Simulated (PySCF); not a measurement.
Working out the ionisation energy of Ar

Ar [Ar] (1S) → Ar⁺ [Ne] 3s2 3p5 (2P). All numbers are calculated (PySCF 2.14, scalar relativity by spin-free X2C-1e, in aug-cc-pVTZ-DK (6s5p3d2f, 50 functions)). Frozen: [Ne]. Energies in hartree (1 hartree = 27.21139 eV):

| part | Ar (lower) | Ar⁺ (upper) |
| --- | --- | --- |
| UHF | -528.621640 | -528.087016 |
| CCSD correlation | -0.228137 | -0.191639 |
| (T) | -0.007342 | -0.005304 |

Q: What does Hartree-Fock give?

A: (-528.087016) − (-528.621640) = 0.534624 hartree = 14.548 eV.

Q: What do CCSD and CCSD(T) give?

A: The CCSD correlation energies differ by 0.036498 hartree = 0.993 eV and the triples by 0.002038 hartree = 0.055 eV, so CCSD gives 15.541 eV and CCSD(T) 15.596 eV.

Measured between the centres of the two terms (NIST): 15.819 eV, so CCSD(T) (valence) is off by -0.223 eV.

What remains against the reference includes basis incompleteness, the frozen core and higher excitations.
